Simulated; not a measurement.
# BSiH (singlet): correlated methods under varied settings at scale of all distances = 1.772

What do other methods and options give for BSiH (singlet) at this geometry, and how long do they take?

Computed with an electronic-structure code, Gaussian basis. Level: the settings change from run to run.

21 further runs of the same task are left out: 18 that didn't finish, 3 set aside as unsound or not needed.

## Step 1: The geometry

The geometry derives from a PBE0/def2-TZVP stationary point (not a proven minimum). All distances are scaled together.

3 atoms, charge 0, spin multiplicity 1.

Atoms are counted from 1 here; the program's logs count them from 0.

No contacts short enough for the rule that draws bonds.

## Step 2: CCSD on RHF/def2-SVP

in.yaml

```yaml
crystal:
  periodic: [false, false, false]
  atoms:
    - {symbol: Si, position_ang: [0.000000, 0.000000, 2.939312]}
    - {symbol: B, position_ang: [0.000000, 0.000000, -0.418890]}
    - {symbol: H, position_ang: [0.000000, 0.000000, -2.520422]}
basis:
  gaussian: {orbitals: def2-SVP}
magnetization: {spin_polarized: false}
correlation: {method: ccsd, electrons: outside_noble_gas}
```

Launch:

```sh
dft run in.yaml --threads 1 --pin off --events-out ev --progress --plain --max-ram 2393MiB
```

Standard output, shortened:

```text
Functional definition: HF
  name "HF"
  cite "Fock, Z. Phys. 61, 126 (1930) doi:10.1007/BF01340294"
  parent pbe
[...]
361 factors; integrals over basis functions are off by at most 1.8e-3 eV
[...]
mean field -8536.16195228 eV, -313.6981657279 hartree, gradient 6.2e-6 eV, S^2 0.000000; 10 other end points of the search recorded, 0 dependent functions left out; unrestricted orbitals would lower it
[...]
determinant -8536.16195228 eV, -313.6981657279 hartree, with singles and doubles -8541.20850149 eV, -313.8836229906 hartree
determinant -8535.54970923 eV, -313.6756662107 hartree, with singles and doubles -8540.70130718 eV, -313.8649839436 hartree
determinant -8529.13486718 eV, -313.4399251135 hartree, with singles and doubles -8534.11605600 eV, -313.6229804262 hartree
determinant -8536.16195228 eV, -313.6981657279 hartree, with singles and doubles -8541.25471999 eV, -313.8853214893 hartree
determinant -8535.54970923 eV, -313.6756662107 hartree, with singles and doubles -8540.80489775 eV, -313.8687908270 hartree
unrestricted determinant -8537.86651347 eV, -313.7608071961 hartree, S^2 1.6062
6 core orbitals not correlated: weight in the atoms' cores, before any rotation towards them, 1.000 or more for the frozen orbitals, at most 0.000 for the correlated occupied ones
reference -8536.16195228 eV, -313.6981657279 hartree; 4, 4 occupied and 27, 27 virtual orbitals, 361 factors
second order -3.35416097 eV of doubles, -0.00000000 eV of singles
cycle   1  -5.09276712 eV  change    5.9e-7 eV  update   4.5e-6
WARN: the results are in doubt because among natural orbitals full CI differs from the method by -0.144 eV
Total energy: -8541.25471940 eV, -313.8853214675 hartree
In doubt: among natural orbitals full CI differs from the method by -0.144 eV
```

Run time: 6.5 s. Hardware: 1 thread of Intel Xeon at 2.50GHz, shared host.

From the report: correlation -5.0928 eV; T1 0.037; largest double amplitude 0.20. The program marks this result as in doubt; its last lines say why.

## Step 3: CCSD on RHF/6-31G

Changes to in.yaml since step 2:

```diff
@@ -7,4 +7,4 @@
 basis:
-  gaussian: {orbitals: def2-SVP}
+  gaussian: {orbitals: 6-31G}
 magnetization: {spin_polarized: false}
-correlation: {method: ccsd, electrons: outside_noble_gas}
+correlation: {method: ccsd, electrons: all}
```

Launched as before.

Standard output, shortened:

```text
Functional definition: HF
  name "HF"
  cite "Fock, Z. Phys. 61, 126 (1930) doi:10.1007/BF01340294"
  parent pbe
[...]
298 factors; integrals over basis functions are off by at most 1.9e-4 eV
[...]
mean field -8538.89091434 eV, -313.7984532338 hartree, gradient 1.6e-6 eV, S^2 0.000000; 8 other end points of the search recorded, 0 dependent functions left out; unrestricted orbitals would lower it
[...]
determinant -8538.89091434 eV, -313.7984532338 hartree, with singles and doubles -8542.53645380 eV, -313.9324243378 hartree
determinant -8538.23486757 eV, -313.7743439599 hartree, with singles and doubles -8541.87829695 eV, -313.9082375198 hartree
unrestricted determinant -8540.32688746 eV, -313.8512242725 hartree, S^2 1.5753
reference -8538.89091434 eV, -313.7984532338 hartree; 10, 10 occupied and 14, 14 virtual orbitals, 298 factors
second order -2.21693920 eV of doubles, -0.00000000 eV of singles
cycle   1  -3.64221572 eV  change    3.3e-3 eV  update   1.2e-2
[...]
cycle  19  -3.68296014 eV  change    1.0e-5 eV  update   2.4e-6
WARN: the results are in doubt because among natural orbitals full CI differs from the method by -0.125 eV
Total energy: -8542.57387448 eV, -313.9337995225 hartree
In doubt: among natural orbitals full CI differs from the method by -0.125 eV
```

Run time: 3.2 s. Hardware: 1 thread of Intel Xeon at 2.50GHz, shared host.

From the report: correlation -3.6830 eV; T1 0.025; largest double amplitude 0.31. Mind the lines of doubt at the end of the log.

## Step 4: MRCISD+Q(relaxed)(2,3)/6-31G

Changes to in.yaml since step 3:

```diff
@@ -8,3 +8,2 @@
   gaussian: {orbitals: 6-31G}
-magnetization: {spin_polarized: false}
-correlation: {method: ccsd, electrons: all}
+correlation: {method: fic_mrcisd_q_relaxed, electrons: outside_noble_gas, active_space: {window: {electrons: 2, orbitals: 3}}}
```

Launched as before.

Standard output, shortened:

```text
Functional definition: HF
  name "HF"
  cite "Fock, Z. Phys. 61, 126 (1930) doi:10.1007/BF01340294"
  parent pbe
[...]
298 factors; integrals over basis functions are off by at most 1.9e-4 eV
[...]
mean field -8538.89091434 eV, -313.7984532338 hartree, gradient 1.6e-6 eV, S^2 0.000000; 8 other end points of the search recorded, 0 dependent functions left out; unrestricted orbitals would lower it
reference -8538.89091434 eV, -313.7984532338 hartree; 10, 10 occupied and 14, 14 virtual orbitals, 298 factors
state -8540.10953630 eV, -313.8432367647 hartree
contracted CI cycle   1: correlation 0.00000000 eV, 0.0000000000 hartree, residual 7.26e0 eV
contracted CI cycle   2: correlation -2.02419761 eV, -0.0743878900 hartree, residual 1.93e0 eV
contracted CI cycle   3: correlation -2.14276746 eV, -0.0787452518 hartree, residual 8.01e-1 eV
contracted CI cycle   4: correlation -2.16469105 eV, -0.0795509286 hartree, residual 4.30e-1 eV
[...]
contracted CI cycle   9: correlation -2.85489680 eV, -0.1049155222 hartree, residual 1.58e-2 eV
contracted CI cycle  10: correlation -2.85490649 eV, -0.1049158783 hartree, residual 6.77e-3 eV
contracted CI cycle  11: correlation -2.85490810 eV, -0.1049159376 hartree, residual 2.84e-3 eV
contracted CI cycle  12: correlation -2.85490852 eV, -0.1049159531 hartree, residual 1.51e-3 eV
contracted CI cycle  13: correlation -2.85490866 eV, -0.1049159580 hartree, residual 8.56e-4 eV
state -8539.44925866 eV, -313.8189720091 hartree; corrected -8542.76910653 eV, -313.9409741680 hartree
state -8539.44925866 eV, -313.8189720091 hartree; corrected -8542.76910653 eV, -313.9409741680 hartree
the orbitals are reached from a further start. From the first start the search ends at -8540.10953445 eV, -313.8432366968 hartree
WARN: the results are in doubt because another end's mean lies 0.660 eV lower, and its corrected mean 0.143 eV higher
Total energy: -8542.76910653 eV, -313.9409741680 hartree
In doubt: another end's mean lies 0.660 eV lower, and its corrected mean 0.143 eV higher
```

Wall time 3.6 s (1 thread of Intel Xeon at 2.50GHz, shared host).

From the report: 9 determinants; active occupations 1.10, 0.89, 0.00. Mind the lines of doubt at the end of the log.

## Step 5: BCCD on RHF/6-31G

in.yaml

```yaml
crystal:
  periodic: [false, false, false]
  atoms:
    - {symbol: Si, position_ang: [0.000000, 0.000000, 2.939312]}
    - {symbol: B, position_ang: [0.000000, 0.000000, -0.418890]}
    - {symbol: H, position_ang: [0.000000, 0.000000, -2.520422]}
basis:
  gaussian: {orbitals: 6-31G, fitting: {mean_field: def2-universal-jkfit}}
magnetization: {spin_polarized: false}
correlation: {method: bccd, electrons: outside_noble_gas}
```

The command is unchanged.

Standard output, shortened:

```text
Functional definition: HF
  name "HF"
  cite "Fock, Z. Phys. 61, 126 (1930) doi:10.1007/BF01340294"
  parent pbe
[...]
221 factors; integrals over basis functions are off by at most 1.4e-1 eV
[...]
mean field -8538.89146672 eV, -313.7984735333 hartree, gradient 2.6e-6 eV, S^2 0.000000; 8 other end points of the search recorded, 0 dependent functions left out; unrestricted orbitals would lower it
determinant -8538.89146672 eV, -313.7984735333 hartree, with singles and doubles -8542.41714688 eV, -313.9280398896 hartree
determinant -8538.23584518 eV, -313.7743798864 hartree, with singles and doubles -8541.75985236 eV, -313.9038847615 hartree
unrestricted determinant -8540.32666824 eV, -313.8512162166 hartree, S^2 1.5750
6 core orbitals not correlated: weight in the atoms' cores, before any rotation towards them, 1.000 or more for the frozen orbitals, at most 0.000 for the correlated occupied ones
reference -8538.89146672 eV, -313.7984735333 hartree; 4, 4 occupied and 14, 14 virtual orbitals, 221 factors
second order -2.08008467 eV of doubles, -0.00000000 eV of singles
cycle   1  -3.52373607 eV  change    1.9e-3 eV  update   2.3e-2
[...]
cycle  20  -3.53877265 eV  change   -4.1e-6 eV  update   4.7e-6
WARN: the results are in doubt because among natural orbitals full CI differs from the method by -0.146 eV
Total energy: -8542.43023937 eV, -313.9285210297 hartree
In doubt: among natural orbitals full CI differs from the method by -0.146 eV
```

Wall time 2.5 s (1 thread of Intel Xeon at 2.50GHz, shared host).

From the report: correlation -3.5388 eV; largest double amplitude 0.33. The program marks this result as in doubt; its last lines say why.

## Step 6: CCSD/def2-mTZVP

in.yaml

```yaml
crystal:
  periodic: [false, false, false]
  atoms:
    - {symbol: Si, position_ang: [0.000000, 0.000000, 2.939312]}
    - {symbol: B, position_ang: [0.000000, 0.000000, -0.418890]}
    - {symbol: H, position_ang: [0.000000, 0.000000, -2.520422]}
basis:
  gaussian: {orbitals: def2-mTZVP}
magnetization: {spin_polarized: true, initial_magnetization: 0}
hamiltonian: {xc: {name: r2SCAN}}
correlation: {method: ccsd, electrons: outside_noble_gas, diis_vectors: 12}
scf: {lower_state_search: off}
```

The command is unchanged.

Standard output, shortened:

```text
Functional definition: r2SCAN
  name "r2SCAN"
  cite "Furness, Kaplan, Ning, Perdew & Sun, J. Phys. Chem. Lett. 11, 8208 (2020) doi:10.1021/acs.jpclett.0c02405"
  cite "Furness, Kaplan, Ning, Perdew & Sun, J. Phys. Chem. Lett. 11, 9248 (2020) doi:10.1021/acs.jpclett.0c03077"
  parent r2scan
[...]
391 factors; integrals over basis functions are off by at most 4.5e-4 eV
[...]
mean field -8558.83815060 eV, -314.5315006457 hartree, gradient 1.3e-6 eV, S^2 1.007706; 0 other end points of the search recorded, 0 dependent functions left out
6 core orbitals not correlated: weight in the atoms' cores, before any rotation towards them, 1.000 or more for the frozen orbitals, at most 0.000 for the correlated occupied ones
reference -8539.85493624 eV, -313.8338803852 hartree; 4, 4 occupied and 34, 34 virtual orbitals, 391 factors
second order -3.49951395 eV of doubles, -0.52432753 eV of singles
cycle   1  -4.26778875 eV  change   -2.5e-1 eV  update   1.6e-1
[...]
cycle  19  -5.23734490 eV  change    2.1e-6 eV  update   5.0e-6
Total energy: -8545.09228114 eV, -314.0263492605 hartree
Checks for a lower state left out: stability, starts, cluster_reference, orbital_swaps, neighbouring_geometries, increment
```

Wall time 7.5 s (1 thread of Intel Xeon at 2.50GHz, shared host).

From the report: ⟨S²⟩ of the determinant 1.008 (pure singlet: 0.00); correlation -5.2373 eV; T1 0.084; largest double amplitude 0.19. The determinant is far from a pure spin state, so its energy mixes those of several spin states (harmless only where they are near-degenerate, as at dissociation). The orbitals are Kohn-Sham ones, so correlation energy and T1 don't compare with those on Hartree-Fock orbitals.

[end of part 1 of 2]
